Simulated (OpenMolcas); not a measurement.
**A workflow on doublet CH2S+**

We compute the energy (UHF/STO-3G), then a single-point energy (CASSCF(3,3)/STO-3G), then a single-point energy (CASPT2(3,3)/STO-3G), then the energy (SC-NEVPT2(3,3)/STO-3G), then the energy (MRCI(3,3)/STO-3G) of doublet CH2S+. 

The results are computed with OpenMolcas 26.06.

**Experimental background.**

Thioformaldehyde, $\mathrm{H_2CS}$: gas-phase measurements on the free molecule

The rotational constants of the ground vibrational state are the best established values. For the main isotopologue, made by pyrolysis of trimethylene sulfide, a combined fit of rotational and infrared data in Watson's S reduction gives $(B+C)/2 = 17175.74627 \pm 0.00015$ MHz, $(B-C)/4 = 261.624045 \pm 0.000017$ MHz and $A-(B+C)/2 = 274437.607 \pm 0.011$ MHz [2]. Uncertainties here and below are one standard deviation where they come from the fits. The separate constants are $A_0 = 291613.34$, $B_0 = 17698.994$ and $C_0 = 16652.498$ MHz [1].

For $\mathrm{H_2C^{34}S}$, $(B+C)/2$ is $16882.91166 \pm 0.00011$ MHz and $A-(B+C)/2$ is $274729.46 \pm 0.19$ MHz [2]. $\mathrm{H_2{}^{13}CS}$ has $B_0 = 16998.786$ and $C_0 = 16031.192$ MHz, and HDCS has $A_0 = 202715.3$, $B_0 = 16110.811$ and $C_0 = 14891.548$ MHz [1].

One shift is decisive when these constants are set beside a calculated geometry. The equilibrium constants are larger than the ground-state ones, by about 1 % in $A$ and about half a percent in $B$ and $C$, which is far more than the experimental uncertainty.

Four fundamentals of the main isotopologue come from the combined fit, which treats their upper states as interacting [2]:
- $\nu_4$ (out-of-plane bend): $990.182588 \pm 0.000019$ cm$^{-1}$
- $\nu_6$ ($\mathrm{CH_2}$ rock): $991.020207 \pm 0.000019$ cm$^{-1}$
- $\nu_3$ (C=S stretch): $1059.205183 \pm 0.000017$ cm$^{-1}$
- $\nu_2$ ($\mathrm{CH_2}$ bend): $1455.495737 \pm 0.000025$ cm$^{-1}$

The $\nu_4$ and $\nu_6$ levels lie only 0.84 cm$^{-1}$ apart, so a calculation can easily reverse their order.

The $\mathrm{CH_2}$ stretches, quoted from earlier infrared work, are at 2971.03 cm$^{-1}$ ($\nu_1$, symmetric) and 3024.62 cm$^{-1}$ ($\nu_5$, antisymmetric) [2]. Harmonic values for these two modes lie higher, by roughly 4 to 5 %.

Hyperfine structure in the rotational spectrum of $\mathrm{H_2C^{33}S}$ gives the $^{33}$S quadrupole coupling constants $\chi_{aa} = -11.889 \pm 0.012$, $\chi_{bb} = 49.967 \pm 0.016$ and $\chi_{cc} = -38.078 \pm 0.016$ MHz [1]. The tensor is traceless, so only two of the three are independent.

Two effective structures agree within their uncertainties. The $r_{I,\epsilon}$ fit to ground-state moments of inertia of several isotopologues gives $r(\mathrm{CS}) = 161.025 \pm 0.030$ pm, $r(\mathrm{CH}) = 109.246 \pm 0.021$ pm and an H–C–S angle of $121.562 \pm 0.012^\circ$ [1]. An earlier substitution structure, quoted in the same paper, has $161.08 \pm 0.09$ pm, $109.25 \pm 0.09$ pm and $121.57 \pm 0.03^\circ$ [1]. Neither is an equilibrium geometry.

The dipole moment, which lies along the $a$ axis, is 1.6491 D, a value that both papers take from earlier work [1][2].

The least secure value is $\nu_4$ of $\mathrm{H_2C^{34}S}$, $990.02140 \pm 0.00011$ cm$^{-1}$, obtained from Coriolis perturbations in the rotational spectrum [2]. The energies of the other three excited states were estimated and held fixed in that analysis [2]. The quoted uncertainty therefore depends on those estimates, and the true one is probably larger.

Sources

[1] "Laboratory spectroscopic study of isotopic thioformaldehyde, H$_{2}$CS, and determination of its equilibrium structure" (2018, arXiv:1812.01554)
[2] "Rotational spectroscopy of the thioformaldehyde isotopologues H$_2$CS and H$_2$C$^{34}$S in four interacting excited vibrational states and an account on the rotational spectrum of thioketene, H$_2$CCS" (2023, arXiv:2309.08992)

The runs below aren't set against these values.

## 1. The structure to begin with

The species is CH2S+ (4 atoms), meant as a doublet with charge +1. As SMILES of the parent species, `C=S`. The shape is that of a GFN2-xTB optimisation. That shape belongs to the parent species and isn't relaxed for this state.

Bond lengths: C1–S2 1.605 Å, C1–H3 1.082 Å, C1–H4 1.082 Å. Angles: S2–C1–H3 121.6°, S2–C1–H4 121.6°, H3–C1–H4 116.8°.

## 2. A single-point energy at UHF/STO-3G (run 1)

The input, step1.input:

```
* CH2S Hartree-Fock
&GATEWAY
BasLib=$CurrDir
Coord
4
angstrom
C       -0.103460      -0.036520      -0.043170
S        1.306350       0.455340       0.546390
H       -0.966820      -0.175180       0.594040
H       -0.236060      -0.243640      -1.097260
Basis=STO-3G
Group=NoSym
&SEWARD
&SCF
UHF
Charge=1
Spin=2
Scramble=0.25
PrOrbitals=1 1
```

The basis set STO-3G is read from a file made from the Basis Set Exchange's data (not shown).

The run is started by

```
export MOLCAS_MEM=1860
pymolcas step1.input > step1.log
```

What it wrote:

```text
--- Start Module: gateway ---
[...]
--- Stop Module: gateway /rc=_RC_ALL_IS_WELL_ ---
--- Start Module: seward ---
[...]
      Basis functions           16
--- Stop Module: seward /rc=_RC_ALL_IS_WELL_ ---
--- Start Module: scf ---
[...]
       Convergence after  29 Iterations
[...]
::    Total SCF energy                               -431.4820611688
[...]
      Total spin, S                                     0.7137039310
[...]
      Total electronic charge=   23.000000
      Total            charge=    1.000000
[...]
      Dipole Moment (debye):
      Origin of the operator (angstrom)=    0.8549    0.2979    0.3576
                   X= -1.0024E+00               Y= -3.4867E-01               Z= -4.1968E-01           Total=  1.1412E+00
      Center of Charge (angstrom)
[...]
--- Stop Module: scf /rc=_RC_ALL_IS_WELL_ ---
[...]
```

Wall time 1.4 s (1 thread of Intel Xeon 6975P-C (Granite Rapids), shared host); peak memory 0.37 GiB.

## 3. The energy at CASSCF(3,3)/STO-3G (run 2)

The input, step2.input:

```
&GATEWAY
BasLib=$CurrDir
Coord
4
angstrom
C       -0.103460      -0.036520      -0.043170
S        1.306350       0.455340       0.546390
H       -0.966820      -0.175180       0.594040
H       -0.236060      -0.243640      -1.097260
Basis=STO-3G
Group=NoSym
&SEWARD
&RASSCF
FileOrb=$CurrDir/step1.UnaOrb
Spin=2
Nactel=3 0 0
Inactive=10
Ras2=3
OrbListing=Nothing
OrbAppear=Compact
```

The basis set STO-3G is read from a file made from the Basis Set Exchange's data (not shown).

The run is started by

```
export MOLCAS_MEM=1860
pymolcas step2.input > step2.log
```

What it wrote:

```text
--- Start Module: gateway ---
[...]
--- Stop Module: gateway /rc=_RC_ALL_IS_WELL_ ---
--- Start Module: seward ---
[...]
      Basis functions           16
--- Stop Module: seward /rc=_RC_ALL_IS_WELL_ ---
--- Start Module: rasscf ---
[...]
      Number of active orbitals                  3
[...]
      Spin quantum number                      0.5
[...]
      Active orbitals                            3
[...]
      Number of CSFs                             8
[...]
      Number of root(s) required                 1
[...]
      Convergence after  5 iterations
[...]
      printout of CI-coefficients larger than  0.05 for root  1
      energy=    -431.505404
      conf/sym  111     Coeff  Weight
             1  2u0  -0.95675 0.91536
             4  udu   0.11486 0.01319
             6  uud   0.06632 0.00440
             8  0u2  -0.25893 0.06705
      Natural orbitals and occupation numbers for root  1
      sym 1:   1.848317   1.000000   0.151683
      ************************************************************************************************************************
      *                                                    Final results                                                     *
[...]
::    RASSCF root number  1 Total energy:   -431.50540379
[...]
      Total electronic charge=   23.000000
      Total            charge=    1.000000
[...]
      Dipole Moment (debye):
      Origin of the operator (angstrom)=    0.8549    0.2979    0.3576
                   X= -9.8965E-01               Y= -3.4418E-01               Z= -4.1438E-01           Total=  1.1268E+00
      Center of Charge (angstrom)
[...]
--- Stop Module: rasscf /rc=_RC_ALL_IS_WELL_ ---
[...]
```

Run time: 1.3 s. Hardware: 1 thread of Intel Xeon 6975P-C (Granite Rapids), shared host; peak memory 0.37 GiB.

## 4. A single-point energy at CASPT2(3,3)/STO-3G (run 3)

The input, step3.inp:

```
* CH2S CASPT2
&gateway
baslib = $CurrDir
coord
4
angstrom
C       -0.103460      -0.036520      -0.043170
S        1.306350       0.455340       0.546390
H       -0.966820      -0.175180       0.594040
H       -0.236060      -0.243640      -1.097260
basis = STO-3G
group = NoSym
&seward
&rasscf
fileorb = $CurrDir/step2.RasOrb
spin = 2
nactel = 3 0 0
inactive = 10
ras2 = 3
orblisting = Nothing
orbappear = Compact
&caspt2
imaginary = 0.1
frozen = 6
```

The basis set STO-3G is read from a file made from the Basis Set Exchange's data (not shown).

The run is started by

```
export MOLCAS_MEM=1860
pymolcas step3.inp > step3.log
```

What it wrote:

```text
--- Start Module: gateway ---
[...]
--- Stop Module: gateway /rc=_RC_ALL_IS_WELL_ ---
[...]
      Basis functions           16
[...]
--- Start Module: rasscf ---
[...]
      Number of active orbitals                  3
[...]
      Spin quantum number                      0.5
[...]
      Active orbitals                            3
[...]
      Number of CSFs                             8
[...]
      Number of root(s) required                 1
[...]
      Convergence after  4 iterations
[...]
      printout of CI-coefficients larger than  0.05 for root  1
      energy=    -431.505404
      conf/sym  111     Coeff  Weight
             1  2u0  -0.95675 0.91536
             4  udu   0.11486 0.01319
             6  uud   0.06631 0.00440
             8  0u2  -0.25893 0.06705
      Natural orbitals and occupation numbers for root  1
      sym 1:   1.848316   1.000000   0.151684
      ************************************************************************************************************************
      *                                                    Final results                                                     *
[...]
::    RASSCF root number  1 Total energy:   -431.50540379
[...]
      Total electronic charge=   23.000000
      Total            charge=    1.000000
[...]
      Dipole Moment (debye):
      Origin of the operator (angstrom)=    0.8549    0.2979    0.3576
                   X= -9.8968E-01               Y= -3.4419E-01               Z= -4.1439E-01           Total=  1.1268E+00
      Center of Charge (angstrom)
[...]
--- Stop Module: rasscf /rc=_RC_ALL_IS_WELL_ ---
--- Start Module: caspt2 ---
[...]
 ###    WARNING: User changed nr of frozen orbitals.                         ###
 ###############################################################################
[...]
      E2 (Variational):          -0.0646573117
      Total energy:            -431.5700610982
[...]
      Reference weight:           0.97020
[...]
::    CASPT2 Root  1     Total energy:   -431.57006110
[...]
--- Stop Module: caspt2 /rc=_RC_ALL_IS_WELL_ ---
[...]
```

Run time: 1.2 s. Hardware: 1 thread of Intel Xeon 6975P-C (Granite Rapids), shared host; peak memory 0.37 GiB.

## 5. A single-point energy at SC-NEVPT2(3,3)/STO-3G (run 4)

The input, step4.inp:

```
>>> EXPORT MOLCAS_PRINT=2

&GATEWAY
  BasLib = $CurrDir
  Coord
  4
  angstrom
  C       -0.103460      -0.036520      -0.043170
  S        1.306350       0.455340       0.546390
  H       -0.966820      -0.175180       0.594040
  H       -0.236060      -0.243640      -1.097260
  Basis = STO-3G
  Group = NoSym

&SEWARD

&RASSCF
  FileOrb = $CurrDir/step2.RasOrb
  Spin = 2
  Nactel = 3 0 0
  Inactive = 10
  Ras2 = 3
  OrbListing = Nothing
  OrbAppear = Compact

&CASPT2
  SC-NEVPT2
  Frozen = 6
```

The basis set STO-3G is read from a file made from the Basis Set Exchange's data (not shown).

The run is started by

```
export MOLCAS_MEM=1860
pymolcas step4.inp > step4.log
```

What it wrote:

```text
--- Start Module: gateway ---
[...]
--- Stop Module: gateway /rc=_RC_ALL_IS_WELL_ ---
[...]
      Basis functions           16
[...]
--- Start Module: rasscf ---
[...]
      Number of active orbitals                  3
[...]
      Spin quantum number                      0.5
[...]
      Active orbitals                            3
[...]
      Number of CSFs                             8
[...]
      Number of root(s) required                 1
[...]
      Convergence after  4 iterations
[...]
      printout of CI-coefficients larger than  0.05 for root  1
      energy=    -431.505404
      conf/sym  111     Coeff  Weight
             1  2u0  -0.95675 0.91536
             4  udu   0.11486 0.01319
             6  uud   0.06631 0.00440
             8  0u2  -0.25893 0.06705
      Natural orbitals and occupation numbers for root  1
      sym 1:   1.848316   1.000000   0.151684
      ************************************************************************************************************************
      *                                                    Final results                                                     *
[...]
::    RASSCF root number  1 Total energy:   -431.50540379
[...]
      Total electronic charge=   23.000000
      Total            charge=    1.000000
[...]
      Dipole Moment (debye):
      Origin of the operator (angstrom)=    0.8549    0.2979    0.3576
                   X= -9.8968E-01               Y= -3.4419E-01               Z= -4.1439E-01           Total=  1.1268E+00
      Center of Charge (angstrom)
[...]
--- Stop Module: rasscf /rc=_RC_ALL_IS_WELL_ ---
--- Start Module: caspt2 ---
[...]
 ###    WARNING: User changed nr of frozen orbitals.                         ###
 ###############################################################################
[...]
      E2 (Variational):          -0.0666795098
[...]
      E2 (Variational):          -0.0664818235
      Total energy:            -431.5718856100
[...]
      Reference weight:           0.96820
[...]
::    SC-NEVPT2 Root  1     Total energy:   -431.57188561
[...]
--- Stop Module: caspt2 /rc=_RC_ALL_IS_WELL_ ---
[...]
```

Wall time 1.2 s (1 thread of Intel Xeon 6975P-C (Granite Rapids), shared host); peak memory 0.37 GiB.

## 6. The energy at MRCI(3,3)/STO-3G (run 5)

The input, step5.inp:

```
&GATEWAY
  BasLib
  $CurrDir
  Coord
  4
  angstrom
  C       -0.103460      -0.036520      -0.043170
  S        1.306350       0.455340       0.546390
  H       -0.966820      -0.175180       0.594040
  H       -0.236060      -0.243640      -1.097260
  Basis
  STO-3G
  Group
  NoSym

&SEWARD

&RASSCF
  FileOrb
  $CurrDir/step2.RasOrb
  Spin
  2
  Nactel
  3 0 0
  Inactive
  10
  Ras2
  3
  OrbListing
  Nothing
  OrbAppear
  Compact

&MOTRA
  LumOrb
  Frozen
  6

&GUGA
  Electrons
  11
  Spin
  2
  Inactive
  4
  Active
  3
  CIAll
  1

&MRCI
  SDCI
```

The basis set STO-3G is read from a file made from the Basis Set Exchange's data (not shown).

The run is started by

```
export MOLCAS_MEM=1860
pymolcas step5.inp > step5.log
```

What it wrote:

```text
--- Start Module: gateway ---
[...]
--- Stop Module: gateway /rc=_RC_ALL_IS_WELL_ ---
[...]
      Basis functions           16
[...]
      Number of active orbitals                  3
[...]
      Spin quantum number                      0.5
[...]
      Active orbitals                            3
[...]
      Number of CSFs                             8
[...]
      Number of root(s) required                 1
[...]
      Convergence after  4 iterations
[...]
      printout of CI-coefficients larger than  0.05 for root  1
      energy=    -431.505404
      conf/sym  111     Coeff  Weight
             1  2u0  -0.95675 0.91536
             4  udu   0.11486 0.01319
             6  uud   0.06631 0.00440
             8  0u2  -0.25893 0.06705
      Natural orbitals and occupation numbers for root  1
      sym 1:   1.848316   1.000000   0.151684
      ************************************************************************************************************************
      *                                                    Final results                                                     *
[...]
::    RASSCF root number  1 Total energy:   -431.50540379
[...]
      Dipole Moment (debye):
      Origin of the operator (angstrom)=    0.8549    0.2979    0.3576
                   X= -9.8968E-01               Y= -3.4419E-01               Z= -4.1439E-01           Total=  1.1268E+00
      Center of Charge (angstrom)
[...]
      *** WARNING: Default frozen orbitals is overwritten by user input.
      *** Default values:   6
[...]
--- Start Module: guga ---
[...]
--- Stop Module: guga /rc=_RC_ALL_IS_WELL_ ---
--- Start Module: mrci ---
[...]
       (But an ACPF correction will be computed)
       USE THE DEFAULT ACPF G-VALUE GFAC=  0.18181818181818182
[...]
                      CI ENERGY:  -431.58783741
[...]
                ACPF CORRECTION:    -0.00358745
[...]
      Total electronic charge=   23.000000
      Total            charge=    1.000000
[...]
     ACPF CORRECTION:     -0.00358745
[...]
  CI State   1     Total energy:   -431.58783741     QDav:     -0.00442748     QACPF:     -0.00358745
[...]
--- Stop Module: mrci /rc=_RC_ALL_IS_WELL_ ---
[...]
```

Run time: 1.4 s. Hardware: 1 thread of Intel Xeon 6975P-C (Granite Rapids), shared host; peak memory 0.37 GiB.

## 7. What came out

```
                                             quantity          value
                      run 1, UHF/STO-3G: total energy  -431.48206 Eh
run 1, UHF/STO-3G: HOMO energy (highest over α and β)      -19.01 eV
 run 1, UHF/STO-3G: LUMO energy (lowest over α and β)       -4.81 eV
                              run 1, UHF/STO-3G: ⟨S²⟩          1.223
              run 2, CASSCF(3,3)/STO-3G: total energy  -431.50540 Eh
              run 3, CASPT2(3,3)/STO-3G: total energy  -431.57006 Eh
           run 4, SC-NEVPT2(3,3)/STO-3G: total energy  -431.57189 Eh
                run 5, MRCI(3,3)/STO-3G: total energy  -431.58784 Eh
```

⟨S²⟩ (run 1, UHF/STO-3G) is 1.22 where a pure doublet has 0.75: the reference is spin-contaminated.
